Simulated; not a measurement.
**C₄H₂N₂: geometry**

Wanted for C₄H₂N₂: geometry.

Program: an electronic-structure code. Level of theory: the levels named in each step. These are calculated values, not measurements.

## Step 1: Starting point

Bond lengths: C1–C2 1.337 Å, C2–C3 1.421 Å, C3–N4 1.144 Å, C2–C5 1.421 Å, C5–N6 1.144 Å, C1–H7 1.077 Å, C1–H8 1.077 Å. Angles: C1–C2–C3 122.5°, C1–C2–C5 122.5°, C3–C2–C5 115.0°, C2–C1–H7 121.1°, C2–C1–H8 121.1°, H7–C1–H8 117.8°, C2–C3–N4 179.9°, C2–C5–N6 179.9°.

As a file:

```xyz
8

C    -0.1913   -1.7057    0.5814
C    -0.0502   -0.4461    0.1548
C     1.2190    0.1826    0.0360
N     2.2406    0.6890   -0.0584
C    -1.1581    0.3609   -0.2218
N    -2.0501    1.0112   -0.5225
H     0.6645   -2.2975    0.8612
H    -1.1642   -2.1606    0.6621
```

## Step 2: A rough first relaxation, PBE-D4/def2-SVP

input.yaml

```yaml
crystal:
  periodic: [false, false, false]
  atoms:
    - { symbol: C, position_ang: [-0.1913, -1.70572, 0.58135] }
    - { symbol: C, position_ang: [-0.05023, -0.44614, 0.1548] }
    - { symbol: C, position_ang: [1.21897, 0.18262, 0.03604] }
    - { symbol: "N", position_ang: [2.24061, 0.68898, -0.05837] }
    - { symbol: C, position_ang: [-1.15806, 0.36092, -0.22175] }
    - { symbol: "N", position_ang: [-2.05008, 1.01122, -0.52255] }
    - { symbol: H, position_ang: [0.66455, -2.29749, 0.86117] }
    - { symbol: H, position_ang: [-1.16415, -2.16059, 0.66206] }
basis:
  gaussian: { orbitals: def2-SVP }
hamiltonian:
  xc: pbe
  dispersion: d4
relax:
  f_tol: 0.03
  max_steps: 200
```

The run is started by

```console
dft run input.yaml --threads 4 --pin off --max-ram 10240MiB --backend cpu --events-out ev --progress --plain --runs-dir out
```

After this run come: Relaxation, PBE0-D4/def2-TZVPP.

**Question.** What will these runs give? Wanted: C1–C2 at PBE0-D4/def2-TZVPP; C2–C3 at PBE0-D4/def2-TZVPP; C2–C5 at PBE0-D4/def2-TZVPP.

The runs gave:

| quantity | value |
| --- | --- |
| C1–C2 at PBE0-D4/def2-TZVPP | 1.336 Å |
| C2–C3 at PBE0-D4/def2-TZVPP | 1.431 Å |
| C2–C5 at PBE0-D4/def2-TZVPP | 1.431 Å |

In words: The geometry at PBE0-D4/def2-TZVPP gives a rotational constant A of 6616.6 MHz for the commonest isotopes; measured is 6579.27 MHz (“The rich interstellar reservoir of dinitriles: Detection of malononitrile and maleonitrile in TMC-1”, 2024, arxiv:2408.02843), a miss of +0.6 %. Ground-state constants hold zero-point motion.

**Sources of the measured values.**

“The rich interstellar reservoir of dinitriles: Detection of malononitrile and maleonitrile in TMC-1”, 2024, arxiv:2408.02843 reports, for the gas of C4H2N2: rotational constant 6579.27 ± 0.00089 MHz.

Time and hardware: of two timed runs behind this (inputs of 8 atoms), the shorter needed 3.2 s of wall time and the longer 12 s, on 4 threads of Intel Xeon 6975P-C (Granite Rapids). Of these: PBE0-D4/def2-TZVPP relaxation, 12 s. The hosts were shared, and the program was a development build.
